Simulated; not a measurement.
**Antiferromagnetic (type II) rock-salt NiO, magnetic moment**

Reference value: 1.64 μB (measured, temperature not stated, site moment of the metal atom, antiferromagnet; as tabulated in Liu et al. (2019), arXiv:1902.05025). Other published measurements give larger moments, and the measured moment of NiO includes an orbital part that the spin moments below lack, so a close match here is no proof of accuracy.

Put these levels in order of the magnetic moment that they give for antiferromagnetic (type II) rock-salt NiO, smallest first: B3LYP (VWN-RPA form) (unnamed code at the measured cell), PBE (at its own relaxed cell), PBE+U (U_eff 6.2 eV on Ni, at its own relaxed cell).

PBE (1.37 μB), B3LYP (VWN-RPA form) (1.63 μB), PBE+U (1.68 μB)

Unless a cell is named, each level is at its own relaxed cell (PBE 9.21, PBE+U 9.63 Å³/atom).

Differences against the reference: PBE -0.27 μB, PBE+U +0.04 μB, B3LYP (VWN-RPA form) -0.01 μB.

Computed moments are spin moments: for ferromagnetic elements the cell's total per atom, else within a sphere about the site; measured ones can hold an orbital part. Other magnetic orders were not compared. Spin-polarised runs: PBE+U (opposed moments), B3LYP (VWN-RPA form) (opposed moments), PBE (opposed moments). PBE+U: results with U depend on the projectors and the PAW data. PBE+U takes U_eff Ni 6.2 eV. Values are at the level's own relaxed cell; B3LYP (VWN-RPA form) at the measured cell. Cutoffs and k meshes differ between the levels. The program's density-functional and Hartree–Fock values are scalar-relativistic unless marked +SOC, with PAW data made under PBE.

Differences are worked out from the printed values.
